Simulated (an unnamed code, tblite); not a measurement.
**The cluster Mo2S2+: which spin state is lowest**

Is the doublet the ground state of the cluster Mo2S2+? Other spin states are computed and compared level by level.

Method: as each input shows; program: unnamed code, Gaussian basis.

Plan: quartet, relaxed (GFN1-xTB, GFN2-xTB, PBE0-D4/def2-TZVP, PBE-D4/def2-TZVP, r2SCAN-D4/def2-TZVP, CAM-B3LYP-D4/def2-TZVP, BLYP-D4/def2-TZVP, r2SCAN0-D4/def2-TZVP, ωB97M-V/def2-TZVP, revPBE-D4/def2-TZVP, CCSD(T)/def2-SVP, MP2/def2-TZVP, RPA/def2-TZVP); the doublet's energies come from earlier runs.

5 further runs of the same task are left out: 5 set aside as unsound or not needed. Runs told in other sessions of the task aren't counted.

**1. The structure**

The geometry is that of the doublet, from an earlier relaxation (PBE0-D4/def2-SVP). At that level it is the lowest of the isomers that a small search found.

4 atoms, charge 1, spin multiplicity 2.

Atoms are counted from 1 here; the program's logs count them from 0.

Bond lengths: Mo1–S3 2.355 Å, Mo1–S4 2.355 Å, Mo2–S3 2.227 Å, Mo2–S4 2.228 Å. Angles: S3–Mo1–S4 107.8°, S3–Mo2–S4 117.4°, Mo1–S3–Mo2 67.4°, Mo1–S4–Mo2 67.4°.

Mo takes a core potential in the def2 sets. No spin-orbit coupling is included. The ion is computed in the gas phase, without counter-ions or solvent.

**2. Relaxing the quartet**

in.yaml reads:

```yaml
crystal:
  periodic: [false, false, false]
  atoms:
    - {symbol: Mo, position_ang: [-0.134560, 0.671275, -1.139772]}
    - {symbol: Mo, position_ang: [0.122940, -0.613486, 1.041186]}
    - {symbol: S, position_ang: [1.888694, 0.241010, -0.013734]}
    - {symbol: S, position_ang: [-1.877074, -0.298799, 0.112310]}
basis:
  gaussian: {orbitals: def2-SVP}
total_charge: 1
magnetization: {spin_polarized: true, initial_magnetization: 3}
hamiltonian: {xc: pbe0, dispersion: d4}
scf: {omitted_lower_state_checks: [starts]}
output: {orbitals: {seedname: orbitals}}
relax: {f_tol: 0.02, max_steps: 100}
```

On the command line:

```sh
dft run in.yaml --threads 4 --pin off --events-out ev --progress --plain --max-ram 3916MiB
```

Log, shortened:

```text
Functional definition: PBE0
  name "PBE0"
  cite "Adamo & Barone, J. Chem. Phys. 110, 6158 (1999) doi:10.1063/1.478522"
  cite "Perdew, Burke & Ernzerhof, Phys. Rev. Lett. 77, 3865 (1996) doi:10.1103/PhysRevLett.77.3865"
  parent pbe
[...]
1066 factors; integrals over basis functions are off by at most 2.0e-4 eV
[...]
mean field -25360.50939278 eV, -931.9815302141 hartree, gradient 7.4e-8 eV, S^2 4.717034; 0 other end points of the search recorded, 0 dependent functions left out
[...]
reference -25360.50943489 eV, -931.9815317616 hartree; 31, 28 occupied and 67, 70 virtual orbitals, 1066 factors
relax step   1: F+E_penalty+E_count = -25360.70717253 eV  Δ(F+E_penalty+E_count) = +0.000e0 eV  max|allowed force component| = 2.749e-1 eV/Å  Δτ_max = 0.0000 Å  (206 SCF iters, accepted)
[...]
relax step   2: F+E_penalty+E_count = -25360.72116542 eV  Δ(F+E_penalty+E_count) = -1.399e-2 eV  max|allowed force component| = 9.604e-2 eV/Å  Δτ_max = 0.0184 Å  (141 SCF iters, accepted)
[...]
relax step   3: F+E_penalty+E_count = -25360.72332210 eV  Δ(F+E_penalty+E_count) = -2.157e-3 eV  max|allowed force component| = 7.447e-3 eV/Å  Δτ_max = 0.0112 Å  (85 SCF iters, accepted)
[...]
1066 factors; integrals over basis functions are off by at most 2.0e-4 eV
mean field -25360.52503834 eV, -931.9821051778 hartree, gradient 3.2e-6 eV, S^2 4.735706; 0 other end points of the search recorded, 0 dependent functions left out
[...]
reference -25360.52508057 eV, -931.9821067295 hartree; 31, 28 occupied and 67, 70 virtual orbitals, 1066 factors
Total energy: -25360.72336432 eV, -931.9893935231 hartree
Atom 0 at    -0.132399     0.661085    -1.122364 Å, force     0.001159    -0.004002     0.006991 eV/Å
Atom 1 at     0.125823    -0.628345     1.066469 Å, force    -0.000900     0.004468    -0.007447 eV/Å
Atom 2 at     1.872439     0.251603    -0.034681 Å, force    -0.005379    -0.000920     0.000295 eV/Å
Atom 3 at    -1.865863    -0.284343     0.090566 Å, force     0.005121     0.000454     0.000160 eV/Å
Dipole moment:    -0.004351     0.021635    -0.036944 e Å
Checks for a lower state left out: starts
```

It took 27 s on 4 threads of Arm Neoverse V2, shared host.

The steps of the relaxation:

```tsv
step	energy from step 1 (eV)	largest force component (eV/Å)
1	0.0000	0.2749
2	-0.0140	0.0960
3	-0.0161	0.0074
```

Distances of close pairs at the start and the end, largest changes first:

```tsv
bond	before (Å)	after (Å)	change (Å)
Mo1–S3	2.355	2.317	-0.038
Mo1–S4	2.355	2.317	-0.037
Mo2–S3	2.227	2.244	+0.017
Mo2–S4	2.228	2.244	+0.017
Mo1–Mo2	2.544	2.553	+0.009
```

**3. Quartet, first pass, PBE0-D4/def2-SVP**

start.molden holds the orbitals of an earlier run on this state, given as this run's starting guess.

in.yaml reads:

```yaml
crystal:
  periodic: [false, false, false]
  atoms:
    - {symbol: Mo, position_ang: [-0.132399, 0.661085, -1.122364]}
    - {symbol: Mo, position_ang: [0.125823, -0.628345, 1.066469]}
    - {symbol: S, position_ang: [1.872439, 0.251603, -0.034681]}
    - {symbol: S, position_ang: [-1.865863, -0.284343, 0.090566]}
basis:
  gaussian: {orbitals: def2-SVP, initial_orbitals: start.molden}
total_charge: 1
magnetization: {spin_polarized: true, initial_magnetization: 3}
hamiltonian: {xc: pbe0, dispersion: d4}
output: {orbitals: {seedname: orbitals}}
```

Same command.

Log, shortened:

```text
Functional definition: PBE0
  name "PBE0"
  cite "Adamo & Barone, J. Chem. Phys. 110, 6158 (1999) doi:10.1063/1.478522"
  cite "Perdew, Burke & Ernzerhof, Phys. Rev. Lett. 77, 3865 (1996) doi:10.1103/PhysRevLett.77.3865"
  parent pbe
[...]
970 factors; integrals over basis functions are off by at most 5.0e-4 eV
[...]
mean field -25360.52500960 eV, -931.9821041216 hartree, gradient 2.8e-6 eV, S^2 4.735703; 19 other end points of the search recorded, 0 dependent functions left out
reference -25360.52505183 eV, -931.9821056733 hartree; 31, 28 occupied and 67, 70 virtual orbitals, 970 factors
Total energy: -25360.72333558 eV, -931.9893924669 hartree
```

Run time: 38 s. Hardware: 4 threads of Arm Neoverse V2, shared host.

From the report: HOMO -11.16 eV, LUMO -8.48 eV (over both spins); ⟨S²⟩ 4.736 (pure: 3.75); the next solution that the search met lies 0.099 eV higher. Doubts: spin contamination.

**4. Quartet, GFN1-xTB**

Tight binding, by tblite at 300 K electronic temperature and without a spin-polarisation term:

```python
tblite.interface.Calculator('GFN1-xTB', numbers, positions, charge=1, uhf=3).singlepoint()
```

Energy -301.0890 eV.

**5. Quartet, GFN2-xTB**

Tight binding, by tblite at 300 K electronic temperature and without a spin-polarisation term:

```python
tblite.interface.Calculator('GFN2-xTB', numbers, positions, charge=1, uhf=3).singlepoint()
```

Energy -275.2448 eV.

**6. Quartet, PBE0-D4/def2-TZVP**

in.yaml: that of step 3 with these lines changed.

```diff
@@ -8,3 +8,3 @@
 basis:
-  gaussian: {orbitals: def2-SVP, initial_orbitals: start.molden}
+  gaussian: {orbitals: def2-TZVP, initial_orbitals: start.molden}
 total_charge: 1
@@ -12,2 +12,3 @@
 hamiltonian: {xc: pbe0, dispersion: d4}
+scf: {omitted_lower_state_checks: [starts]}
 output: {orbitals: {seedname: orbitals}}
```

Launched as before.

Log:

```text
Functional definition: PBE0
  name "PBE0"
  cite "Adamo & Barone, J. Chem. Phys. 110, 6158 (1999) doi:10.1063/1.478522"
  cite "Perdew, Burke & Ernzerhof, Phys. Rev. Lett. 77, 3865 (1996) doi:10.1103/PhysRevLett.77.3865"
  parent pbe
  parameter a = 0.25
  parameter kappa = 0.804
  parameter beta = 0.06672455060314922
  exchange = (1 - a)*pbe_x(kappa = kappa, mu = beta*pi^2/3) + a*exact_x
  correlation = pbe_c(beta = beta)
these checks for a lower state are left out or cut short: starts
1298 factors; their error is unknown
mean field evaluation 1: about -25367.5914 eV, gradient 8.4e1 eV
mean field evaluation 2: about -25369.2410 eV, gradient 2.5e0 eV
mean field evaluation 4: about -25369.4582 eV, gradient 2.8e-1 eV
mean field evaluation 8: about -25369.4584 eV, gradient 2.3e-5 eV
mean field -25369.45840353 eV, -932.3104002931 hartree, gradient 8.5e-6 eV, S^2 4.743494; 0 other end points of the search recorded, 0 dependent functions left out
reference -25369.45843902 eV, -932.3104015974 hartree; 31, 28 occupied and 123, 126 virtual orbitals, 1298 factors
Total energy: -25369.65672278 eV, -932.3176883911 hartree
Checks for a lower state left out: starts
```

Wall time 12 s (4 threads of Arm Neoverse V2, shared host); peak memory 0.79 GiB.

Report: HOMO -11.00 eV, LUMO -8.30 eV (over both spins); ⟨S²⟩ 4.743 (pure: 3.75). Doubts: spin contamination.

**7. Quartet, PBE-D4/def2-TZVP**

in.yaml: that of step 6 with these lines changed.

```diff
@@ -11,3 +11,3 @@
 magnetization: {spin_polarized: true, initial_magnetization: 3}
-hamiltonian: {xc: pbe0, dispersion: d4}
+hamiltonian: {xc: pbe, dispersion: d4}
 scf: {omitted_lower_state_checks: [starts]}
```

Launched as before.

Log:

```text
Functional definition: PBE
  name "PBE"
  cite "Perdew, Burke & Ernzerhof, Phys. Rev. Lett. 77, 3865 (1996) doi:10.1103/PhysRevLett.77.3865"
  parent pbe
  parameter kappa = 0.804
  parameter beta = 0.06672455060314922
  exchange = pbe_x(kappa = kappa, mu = beta*pi^2/3)
  correlation = pbe_c(beta = beta)
these checks for a lower state are left out or cut short: starts
1138 factors; their error is unknown
mean field evaluation 1: about -25370.1177 eV, gradient 8.0e0 eV
mean field evaluation 2: about -25370.3733 eV, gradient 5.2e-1 eV
mean field evaluation 4: about -25370.3895 eV, gradient 1.4e-1 eV
mean field evaluation 8: about -25370.3909 eV, gradient 1.3e-4 eV
mean field -25370.39085020 eV, -932.3446670765 hartree, gradient 7.8e-6 eV, S^2 4.288672; 0 other end points of the search recorded, 0 dependent functions left out
reference -25370.39089790 eV, -932.3446688292 hartree; 31, 28 occupied and 123, 126 virtual orbitals, 1138 factors
Total energy: -25370.62424318 eV, -932.3532441102 hartree
Checks for a lower state left out: starts
```

Run time: 8.5 s. Hardware: 4 threads of Arm Neoverse V2, shared host.

HOMO -9.69 eV, LUMO -9.29 eV (over both spins); ⟨S²⟩ 4.289 (pure: 3.75). Doubts: spin contamination.

**8. Quartet, r2SCAN-D4/def2-TZVP**

in.yaml: that of step 7 with these lines changed.

```diff
@@ -11,3 +11,3 @@
 magnetization: {spin_polarized: true, initial_magnetization: 3}
-hamiltonian: {xc: pbe, dispersion: d4}
+hamiltonian: {xc: r2scan, dispersion: d4}
 scf: {omitted_lower_state_checks: [starts]}
```

The command is unchanged.

Log, shortened:

```text
Functional definition: r2SCAN
  name "r2SCAN"
  cite "Furness, Kaplan, Ning, Perdew & Sun, J. Phys. Chem. Lett. 11, 8208 (2020) doi:10.1021/acs.jpclett.0c02405"
  cite "Furness, Kaplan, Ning, Perdew & Sun, J. Phys. Chem. Lett. 11, 9248 (2020) doi:10.1021/acs.jpclett.0c03077"
  parent r2scan
[...]
1138 factors; their error is unknown
[...]
mean field -25378.43614977 eV, -932.6403263823 hartree, gradient 1.9e-6 eV, S^2 4.636153; 0 other end points of the search recorded, 0 dependent functions left out
reference -25378.43616774 eV, -932.6403270424 hartree; 31, 28 occupied and 123, 126 virtual orbitals, 1138 factors
Total energy: -25378.47919596 eV, -932.6419083006 hartree
Checks for a lower state left out: starts
```

Wall time 31 s (4 threads of Arm Neoverse V2, shared host).

From the report: HOMO -10.04 eV, LUMO -9.19 eV (over both spins); ⟨S²⟩ 4.636 (pure: 3.75). Doubts: spin contamination.

**9. Quartet, CAM-B3LYP-D4/def2-TZVP**

in.yaml: that of step 8 with these lines changed.

```diff
@@ -11,3 +11,3 @@
 magnetization: {spin_polarized: true, initial_magnetization: 3}
-hamiltonian: {xc: r2scan, dispersion: d4}
+hamiltonian: {xc: {name: CAM-B3LYP}, dispersion: d4}
 scf: {omitted_lower_state_checks: [starts]}
```

The command is unchanged.

Log, shortened:

```text
Functional definition: CAM-B3LYP
  name "CAM-B3LYP"
  cite "Yanai, Tew & Handy, Chem. Phys. Lett. 393, 51 (2004) doi:10.1016/j.cplett.2004.06.011"
  cite "Iikura, Tsuneda, Yanai & Hirao, J. Chem. Phys. 115, 3540 (2001) doi:10.1063/1.1383587"
  cite "Becke, Phys. Rev. A 38, 3098 (1988) doi:10.1103/PhysRevA.38.3098"
  cite "Lee, Yang & Parr, Phys. Rev. B 37, 785 (1988) doi:10.1103/PhysRevB.37.785"
  cite "Vosko, Wilk & Nusair, Can. J. Phys. 58, 1200 (1980) doi:10.1139/p80-159"
[...]
  # Exact exchange under (alpha + beta erf(omega r))/r, Becke's under what is left of 1/r.
[...]
1284 factors; their error is unknown
268 factors; integrals over basis functions are off by at most 3.5e-5 eV
[...]
mean field -25374.64784106 eV, -932.5011086051 hartree, gradient 4.5e-6 eV, S^2 4.808033; 0 other end points of the search recorded, 0 dependent functions left out
reference -25374.64795713 eV, -932.5011128706 hartree; 31, 28 occupied and 123, 126 virtual orbitals, 1284 factors
Total energy: -25374.85971952 eV, -932.5088949946 hartree
Checks for a lower state left out: starts
```

Wall time 14 s (4 threads of Arm Neoverse V2, shared host); peak memory 0.85 GiB.

HOMO -12.29 eV, LUMO -7.13 eV (over both spins); ⟨S²⟩ 4.808 (pure: 3.75). Doubts: spin contamination.

(Continued in part 2 of 2.)
